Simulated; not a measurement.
# Al, first-principles data

Al:
```
Al
1.0
    0.00000     1.98807     1.98807
    1.98807     0.00000     1.98807
    1.98807     1.98807     0.00000
Al
1
Cartesian
  0.00000   0.00000   0.00000
```

Space group Fm-3m (No. 225), fcc (Cu type); conventional cell a = b = c = 3.976 Å, α = β = γ = 90.00°.

Method: DFT-r²SCAN+D4 with PAW potentials. Structure relaxed to zero pressure with the same functional. Other levels are named where they apply.

**Cell and energy**

```
Quantity              Value
---------------  ----------
Volume per atom    15.72 Å³
Density          2.85 g/cm³
```

**Electronic structure**

```
Property                                                                    Result
------------------------------------  --------------------------------------------
Electronic character                                             metallic (no gap)
Density of states at the Fermi level  0.34 states/eV per atom (mean over ±0.08 eV)
```

**Mechanics**

```
Property                                                                       Value
--------------------------------------------  --------------------------------------
Bulk modulus (Birch–Murnaghan fit)                                          94.9 GPa
Pressure derivative B′                                                           4.6
Elastic constants (relaxed ions, GPa)              C11 = 147, C12 = 70.0, C44 = 48.6
Mechanical stability                          stable (all eigenvalues of C positive)
Hill bulk and shear moduli                                         95.8 and 44.3 GPa
Young's modulus                                                              115 GPa
Poisson's ratio                                                                 0.30
Debye temperature from the elastic constants                                   524 K
```

Measured values beside these (the calculation is for a static lattice, so differences also hold thermal and zero-point effects unless the basis says static lattice):

| quantity | measured | r²SCAN+D4 | basis and source |
|---|---|---|---|
| a (Å) | 4.018 | 3.976 | static lattice; 0 K; static lattice: zero-point anharmonic expansion removed; as given in Daniel Mejia-Rodriguez, S. B. Trickey, Physical review. B. (2018), arXiv:1807.09216 |
| B₀ (GPa) | 80.8 | 94.9 | static lattice; 0 K; corrected for temperature and zero-point phonon effects; as given in H. Levämäki, M. P. J. Punkkinen, K. Kokko et al., Physical Review B (2014), arXiv:1402.3671 |
| C11 (GPa) | 114 | 147 | 0 K or low temperature; 0 K; low-temperature values given for 0 K; zero-point effects included; as given in Changle Li, Song Lu, Levente Vitos, Scripta Materialia (2021), arXiv:2102.01972 |
| C12 (GPa) | 61.9 | 70.0 | 0 K or low temperature; 0 K; low-temperature values given for 0 K; zero-point effects included; as given in Changle Li, Song Lu, Levente Vitos, Scripta Materialia (2021), arXiv:2102.01972 |
| C44 (GPa) | 31.6 | 48.6 | 0 K or low temperature; 0 K; low-temperature values given for 0 K; zero-point effects included; as given in Changle Li, Song Lu, Levente Vitos, Scripta Materialia (2021), arXiv:2102.01972 |

The cell was relaxed with r²SCAN+D4 under the symmetry of its start. The pairwise dispersion correction was not fitted to metals. As this level gives no gap, shear constants depend on the k-mesh and smearing (Fermi–Dirac, 0.1 eV here).

Potentials: the later of the program's two PAW sets.
